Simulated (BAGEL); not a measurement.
# NClO (nitrosyl chloride) at B3LYP/cc-pVTZ (density fitting with cc-pvqz-jkfit)

Aim: the energy change on altering one bond length of NClO (nitrosyl chloride) at B3LYP/cc-pVTZ (density fitting with cc-pvqz-jkfit), from 2 runs. 

Program for the calculation: BAGEL 1.2.2.

7 further runs of the same task are left out: 3 that didn't finish, 4 set aside as unsound or not needed.

**The experiment to reproduce.**

From NIST CCCBDB, for the gas: dipole moment 1.9 D.

The runs below are set against these values where they give the same quantity.

## 1. Starting point

NClO: 3 atoms, total charge 0, spin state singlet. SMILES: `O=NCl`. The coordinates come from a PBE0-D4/def2-TZVP relaxation.

Bond lengths: O1–N2 1.127 Å, N2–Cl3 1.944 Å. Angles: O1–N2–Cl3 113.9°.

## 2. The energy at B3LYP/cc-pVTZ (density fitting with cc-pvqz-jkfit)

job.json

```json
{ "bagel": [

{
  "title": "molecule",
  "basis": "cc-pvtz.json",
  "df_basis": "cc-pvqz-jkfit",
  "angstrom": "true",
  "geometry": [
    { "atom": "O", "xyz": [       1.000080,      -0.338330,       0.513880 ] },
    { "atom": "N", "xyz": [       0.052050,      -0.599550,      -0.035840 ] },
    { "atom": "Cl", "xyz": [      -1.052130,       0.937900,      -0.478040 ] }
  ]
},

{
  "title": "ks",
  "xc_func": "b3lyp"
},

{
  "title": "print",
  "file": "orbitals.molden",
  "orbitals": "true"
}

]}
```

The basis set cc-pVTZ is read from a file made from the Basis Set Exchange's data (not shown).

Command:

```
$ BAGEL_NUM_THREADS=1 BAGEL job.json > job.out
```

Output:

```text
* using 1 threads per process

  ===============================================================
  ===============================================================

  *** Geometry ***

  { "atom" : "O", "xyz" : [      1.889877,     -0.639351,      0.971092 ] },
  { "atom" : "N", "xyz" : [      0.098360,     -1.132985,     -0.067728 ] },
  { "atom" : "Cl", "xyz" : [     -1.988238,      1.772374,     -0.903365 ] },

  Number of auxiliary basis functions:      360

  Since a DF basis is specified, we compute 2- and 3-index integrals:
    o Being stored without compression. Storage requirement is 0.025 GB

  Number of basis functions:       94
  Number of electrons      :       32

    * METHOD: MOLECULE                             0.14

  *** Kohn-Sham DFT ***

    * Removing 3797 points whose weight is below 1.00e-10
    * Grid points: 40921

  === Nuclear Repulsion ===
    86.2494624624

       - DIIS with orbital gradients will be used.

  === KS iteration (b3lyp / cc-pvtz.json) ===
      0       -534.86709911          0.12183585           0.15
      1       -439.25144554          0.29352992           0.13
      2       -497.84330598          0.11737846           0.11
      3       -434.09234878          0.26908117           0.11
      4       -559.71367859          0.15789630           0.11
      5       -565.80579341          0.15362321           0.11
      6       -565.28787205          0.15297266           0.11
      7       -565.33295242          0.15156674           0.11
      8       -529.71468510          0.15903509           0.11
      9       -582.57421866          0.08996474           0.11
     10       -590.09900077          0.01316782           0.11
     11       -589.58602717          0.03642283           0.11
     12       -589.55094551          0.03773846           0.11
     13       -590.00734702          0.01891889           0.11
     14       -590.17134505          0.00332761           0.11
     15       -590.17585123          0.00047139           0.11
     16       -590.17593491          0.00013658           0.11
     17       -590.17594015          0.00005576           0.11
     18       -590.17594085          0.00002131           0.11
     19       -590.17594096          0.00000276           0.11
     20       -590.17594097          0.00000179           0.11
     21       -590.17594097          0.00000130           0.11
     22       -590.17594097          0.00000014           0.11
     23       -590.17594097          0.00000004           0.14
     24       -590.17594097          0.00000001           0.11
     25       -590.17594097          0.00000001           0.12
    * SCF iteration converged.

    * Permanent dipole moment:
           (   -0.480493,     0.432820,    -0.217835) a.u.

    * METHOD: KS                                   3.19

    * METHOD: PRINT                                0.02

  ===============================================================
```

Wall time 3.6 s (1 thread of Arm Neoverse V1, shared host); peak memory 0.21 GiB.

## 3. The distorted shape, same level

dft.json

```json
{ "bagel": [

{
  "title": "molecule",
  "basis": "cc-pvtz.json",
  "df_basis": "cc-pvqz-jkfit",
  "angstrom": true,
  "geometry": [
    { "atom": "O", "xyz": [       2.325071,      -2.183235,       1.044510 ] },
    { "atom": "N", "xyz": [       1.377041,      -2.444455,       0.494790 ] },
    { "atom": "Cl", "xyz": [      -1.052130,       0.937900,      -0.478040 ] }
  ]
},

{ "title": "ks", "xc_func": "b3lyp" },

{ "title": "print", "file": "orbitals.molden", "orbitals": true }

]}
```

The basis set cc-pVTZ is read from a file made from the Basis Set Exchange's data (not shown).

Command:

```
$ BAGEL_NUM_THREADS=1 BAGEL dft.json > dft.out
```

Output:

```text
* using 1 threads per process

  ===============================================================
  ===============================================================

  *** Geometry ***

  { "atom" : "O", "xyz" : [      4.393747,     -4.125716,      1.973838 ] },
  { "atom" : "N", "xyz" : [      2.602230,     -4.619350,      0.935018 ] },
  { "atom" : "Cl", "xyz" : [     -1.988238,      1.772374,     -0.903365 ] },

  Number of auxiliary basis functions:      360

  Since a DF basis is specified, we compute 2- and 3-index integrals:
    o Being stored without compression. Storage requirement is 0.025 GB

  Number of basis functions:       94
  Number of electrons      :       32

    * METHOD: MOLECULE                             0.13

  *** Kohn-Sham DFT ***

    * Removing 2603 points whose weight is below 1.00e-10
    * Grid points: 42115

  === Nuclear Repulsion ===
    55.8866607589

       - DIIS with orbital gradients will be used.

  === KS iteration (b3lyp / cc-pvtz.json) ===
      0       -542.87847229          0.11892269           0.17
      1       -432.51206691          0.22981708           0.12
      2       -484.56148775          0.10264046           0.11
      3       -409.81716209          0.27515682           0.11
      4       -554.33342212          0.13747926           0.11
      5       -563.33608716          0.11511882           0.11
      6       -563.84852413          0.10681427           0.11
      7       -564.57350502          0.10548239           0.11
      8       -518.02252569          0.12503106           0.11
      9       -588.82713183          0.05849684           0.11
     10       -588.30451285          0.08079863           0.11
     11       -585.83180104          0.03634402           0.11
     12       -589.87956684          0.01100484           0.11
     13       -589.90982210          0.01033720           0.11
     14       -589.92374125          0.00883589           0.11
     15       -585.75314961          0.03694600           0.11
     16       -590.03623792          0.00633808           0.11
     17       -586.02219170          0.04403650           0.11
     18       -589.97726153          0.00702458           0.11
     19       -589.96886518          0.00693803           0.11
     20       -589.97173234          0.00702162           0.11
     21       -590.04317600          0.00749346           0.11
     22       -585.79961610          0.03924048           0.11
     23       -590.06665391          0.00474109           0.11
     24       -589.96901051          0.00781100           0.11
     25       -590.07419548          0.00453784           0.12
     26       -589.96391445          0.00801169           0.11
     27       -589.97042488          0.00816090           0.11
     28       -590.05518362          0.00575554           0.11
     29       -590.03921150          0.00719546           0.11
     30       -589.64659336          0.03422172           0.11
     31       -590.03060685          0.01070572           0.11
     32       -590.08369551          0.00168869           0.11
     33       -590.03355493          0.01042691           0.11
     34       -590.08027730          0.00314774           0.11
     35       -590.08624156          0.00031176           0.11
     36       -590.08632333          0.00025601           0.11
     37       -590.08205425          0.00244680           0.11
     38       -590.07817972          0.00318938           0.11
     39       -590.08667753          0.00028453           0.11
     40       -590.07899471          0.00353490           0.11
     41       -590.08253095          0.00257148           0.11
     42       -590.08298293          0.00254984           0.11
     43       -590.07812019          0.00389135           0.11
     44       -590.08143479          0.00316781           0.11
     45       -590.07249540          0.00414876           0.11
     46       -590.08766637          0.00036383           0.11
     47       -590.08797289          0.00070580           0.11
     48       -590.08843769          0.00020629           0.11
     49       -590.08847036          0.00007988           0.11
     50       -590.08839149          0.00037924           0.11
     51       -590.08849760          0.00002112           0.11
     52       -590.08849862          0.00001008           0.11
     53       -590.08849952          0.00000719           0.11
     54       -590.08849962          0.00000283           0.11
     55       -590.08849967          0.00000335           0.11
     56       -590.08849972          0.00000325           0.11
     57       -590.08849980          0.00000119           0.11
     58       -590.08849981          0.00000205           0.11
     59       -590.08849982          0.00000036           0.11
     60       -590.08849982          0.00000025           0.11
     61       -590.08849982          0.00000021           0.11
     62       -590.08849982          0.00000022           0.11
     63       -590.08849982          0.00000020           0.11
     64       -590.08849982          0.00000012           0.11
     65       -590.08849982          0.00000009           0.11
     66       -590.08849982          0.00000011           0.11
     67       -590.08849982          0.00000004           0.11
     68       -590.08849982          0.00000003           0.11
     69       -590.08849982          0.00000002           0.11
     70       -590.08849982          0.00000002           0.11
     71       -590.08849982          0.00000001           0.11
    * SCF iteration converged.

    * Permanent dipole moment:
           (   -2.070258,     2.333854,    -0.888108) a.u.

    * METHOD: KS                                   8.21

    * METHOD: PRINT                                0.02

  ===============================================================
```

It took 8.7 s on 1 thread of Arm Neoverse V1, shared host; peak memory 0.22 GiB.

## 4. Summary of results

Level: B3LYP/cc-pVTZ (density fitting with cc-pvqz-jkfit).

```
                                                          quantity          value
                                         first shape: total energy  -590.17594 Eh
                                        first shape: dipole moment         1.73 D
                                          first shape: HOMO energy       -8.34 eV
                                          first shape: LUMO energy       -3.87 eV
                                        first shape: HOMO–LUMO gap        4.46 eV
                                     distorted shape: total energy  -590.08850 Eh
                                    distorted shape: dipole moment         8.24 D
                                      distorted shape: HOMO energy       -6.98 eV
                                      distorted shape: LUMO energy       -6.14 eV
                                    distorted shape: HOMO–LUMO gap        0.84 eV
energy change with the N2–Cl3 bond stretched from 1.944 to 4.276 Å       2.379 eV
```

**Reading.** One bond (distorted shape) is far stretched, which a spin-restricted single reference describes badly; a broken-symmetry solution may lie lower. With the N2–Cl3 bond stretched from 1.944 to 4.276 Å the energy rises by 2.38 eV (230 kJ/mol). The first shape isn't relaxed at this level, so the change isn't measured from a minimum. A restricted reference can't describe the breaking bond well at this length. The measured dipole moment is 1.90 D (NIST CCCBDB); the computed value is 0.17 D (9 %) too low.
